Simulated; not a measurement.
## SrTiO3, first-principles data

SrTiO₃:
```xyz
5
Lattice="3.8914 0.0000 0.0000 0.0000 3.8914 0.0000 0.0000 0.0000 3.8914" Properties=species:S:1:pos:R:3 pbc="T T T"
Sr     0.0000     0.0000     0.0000
Ti     1.9457     1.9457     1.9457
O      1.9457     0.0000     1.9457
O      0.0000     1.9457     1.9457
O      1.9457     1.9457     0.0000
```

Space group Pm-3m (No. 221), cubic perovskite; conventional cell a = 3.8914 Å, b = 3.8914 Å, c = 3.8914 Å, α = 90.00°, β = 90.00°, γ = 90.00°.

Method: plane-wave PAW PBEsol. The cell and atoms are relaxed at this level. Other levels are named where they apply.

### Cell and energy

```yaml
volume_per_atom: 11.79 Å³
density: 5.17 g/cm³
Formation energy from the elements (no fitted shifts): -3.21 eV/atom
```

### Electronic structure

```yaml
band_gap: 1.86 eV (indirect)
valence_band_maximum: at R
conduction_band_minimum: at Γ
smallest_direct_gap_on_the_standard_path: 2.19 eV
Electron effective mass, band 1 of 3 at the edge: 6.0 along [100], 0.83 along [110], 0.64 along [111] (mₑ)
Electron effective mass, band 2 of 3 at the edge: 0.37 along [100], 0.60 along [110], 0.50 along [111] (mₑ)
Electron effective mass, band 3 of 3 at the edge: 0.37 along [100], 0.37 along [110], 0.50 along [111] (mₑ)
Electron effective mass with spin–orbit coupling, band 1 of 2 at the edge: 1.0 along [100], 0.71 along [110], 0.59 along [111] (mₑ)
Electron effective mass with spin–orbit coupling, band 2 of 2 at the edge: 0.37 along [100], 0.44 along [110], 0.50 along [111] (mₑ)
HSE06 gap on the PBEsol cell: 3.36 eV
Gap with spin–orbit coupling: 1.84 eV
```

### Mechanics

```yaml
Bulk modulus (Birch–Murnaghan fit): 186 GPa
Pressure derivative B′: 4.4
Elastic constants (relaxed ions, GPa): C11 = 351, C12 = 104, C44 = 114
mechanical_stability: stable (all eigenvalues of C positive)
hill_bulk_and_shear_moduli: 186 and 118 GPa
Young's modulus: 292 GPa
Poisson's ratio: 0.24
debye_temperature_from_the_elastic_constants: 693 K
```

### Dielectric response

```yaml
Electronic dielectric constant ε∞ (DFPT): 6.31
Born charges (a third of the trace): Sr +2.56, Ti +7.31, O -3.29 e
```

### Phonons

```yaml
Highest zone-centre frequency (without LO–TO term): 534 cm⁻¹
zone_centre_stability: unstable, softest mode 78i cm⁻¹
dynamical_stability_on_the_path: unstable, down to 86i cm⁻¹
```

Measured values beside these (the calculation is for a static lattice, so differences also hold thermal and zero-point effects unless the basis says static lattice):

| quantity | measured | PBEsol | basis and source |
|---|---|---|---|
| gap (eV) | 3.59 | 1.86 (1.84 with spin–orbit coupling); HSE06 3.36 | indirect; static lattice; as given in Anna Miglio, Véronique Brousseau-Couture, Emile Godbout et al., npj Computational Materials (2020), arXiv:2011.12765 |
| a (Å) | 3.890 | 3.891 | 0 K or low temperature; 0 K; cubic phase extrapolated to 0 K; as given in D. I. Bilc, R. Orlando, R. Shaltaf et al., Physical Review B (2008), arXiv:0805.0753 |
| ε∞ | 5.20 | 6.31 | temperature not stated; as given in Aleksandr Pishtshev, Physica B Condensed Matter (2010), arXiv:1006.0353 |
| C11 (GPa) | 318 | 351 | room temperature; 273 K; as given in Carl M Frostenson, Erik Jedvik Granhed, Vivekanand Shukla et al., Electronic Structure (2021), arXiv:2109.07393 |
| C12 (GPa) | 103 | 104 | room temperature; 273 K; as given in Carl M Frostenson, Erik Jedvik Granhed, Vivekanand Shukla et al., Electronic Structure (2021), arXiv:2109.07393 |
| C44 (GPa) | 124 | 114 | room temperature; 273 K; as given in Carl M Frostenson, Erik Jedvik Granhed, Vivekanand Shukla et al., Electronic Structure (2021), arXiv:2109.07393 |

Symmetry was held in the PBEsol relaxation. No spin polarisation was allowed. The references are the lowest solids computed at this level, not always the standard phases (solids in place of the gases). Scalar-relativistic: spin–orbit coupling is off unless named, which matters more the heavier the elements.

Potentials: the earlier of the program's two PAW sets. The files were generated under PBE; for other functionals the program regenerates the frozen cores, and for LDA and PBEsol the local potential too.
